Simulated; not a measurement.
# BaZrO₃: computed property card

BaZrO₃:
```
CELL_PARAMETERS angstrom
      4.22716     0.00000     0.00000
      0.00000     4.22716     0.00000
      0.00000     0.00000     4.22716
ATOMIC_POSITIONS crystal
  O  0.00000 0.50000 0.50000
  O  0.50000 0.00000 0.50000
  O  0.50000 0.50000 0.00000
  Ba 0.00000 0.00000 0.00000
  Zr 0.50000 0.50000 0.50000
```

Space group Pm-3m (No. 221), cubic perovskite; conventional cell a = 4.227 Å, b = 4.227 Å, c = 4.227 Å, α = 90.00°, β = 90.00°, γ = 90.00°.

Method: plane-wave PAW PBE. Structure relaxed to zero pressure with the same functional. Other levels are named where they apply.

**Cell and energy**

- Volume per atom: 15.11 Å³
- Density: 6.08 g/cm³
- Formation energy from the elements (no fitted shifts): -3.27 eV/atom

**Electronic structure**

- Band gap: 3.18 eV (indirect)
- Valence-band maximum: at R
- Conduction-band minimum: at Γ
- Smallest direct gap on the standard path: 3.40 eV
- Electron effective mass, band 1 of 3 at the edge: 2.8 along [100], 0.72 along [110], 0.58 along [111] (mₑ)
- Electron effective mass, band 2 of 3 at the edge: 0.36 along [100], 0.58 along [110], 0.48 along [111] (mₑ)
- Electron effective mass, band 3 of 3 at the edge: 0.36 along [100], 0.36 along [110], 0.48 along [111] (mₑ)
- Electron effective mass with spin–orbit coupling, band 1 of 2 at the edge: 0.87 along [100], 0.64 along [110], 0.54 along [111] (mₑ)
- Electron effective mass with spin–orbit coupling, band 2 of 2 at the edge: 0.36 along [100], 0.42 along [110], 0.48 along [111] (mₑ)
- HSE06 gap on the PBE cell: 4.64 eV
- Gap with spin–orbit coupling: 3.15 eV

**Mechanics**

Bulk modulus (Birch–Murnaghan fit): 149 GPa
Pressure derivative B′: 4.4
Elastic constants (relaxed ions, GPa): C11 = 291, C12 = 79.0, C44 = 83.5
Mechanical stability: stable (all eigenvalues of C positive)
Hill bulk and shear moduli: 150 and 91.9 GPa
Young's modulus: 229 GPa
Poisson's ratio: 0.25
Debye temperature from the elastic constants: 519 K

**Dielectric response**

- Electronic dielectric constant ε∞ (DFPT) = 4.87
- Static dielectric constant ε0 (ions relaxed, cell fixed) = 80.4
- Born charges (a third of the trace) = O -2.95, Ba +2.74, Zr +6.11 e

**Phonons**

* **Highest zone-centre frequency (without LO–TO term)**: 472 cm⁻¹
* **Zone-centre stability**: no imaginary mode at Γ
* **Dynamical stability on the path**: unstable, down to 52i cm⁻¹

**Charges**

- Bader charges: O -1.36, Ba +1.54, Zr +2.55 e

Measured values beside these (the calculation is for a static lattice, so differences also hold thermal and zero-point effects unless the basis says static lattice):

```tsv
quantity	measured	PBE	basis and source
gap (eV)	5.30	3.18 (3.15 with spin–orbit coupling); HSE06 4.64	optical gap; temperature not stated; as given in Woong-Jhae Lee, Hyung Joon Kim, Jeonghun Kang et al., Annual Review of Materials Research (2017), arXiv:1707.09778
a (Å)	4.191	4.227	temperature not stated; as given in arXiv:1010.1170
B₀ (GPa)	189	149	temperature not stated; as given in M. Sepliarsky, R. Machado, S. Tinte et al., Physical review. B. (2023), arXiv:2212.03924
ε0	47.0	80.4	0 K or low temperature; 0 K; as given in arXiv:cond-mat/0603674
ΔH_f (eV/atom)	-3.69	-3.27	room temperature; 298 K; as given in arXiv:1811.08952
```

The cell was relaxed with PBE under the symmetry of its start. No spin polarisation was allowed. The references are the lowest solids computed at this level, not always the standard phases (solids in place of the gases). Spin–orbit coupling is left out wherever it is not named.

Potentials: the later of the program's two PAW sets.
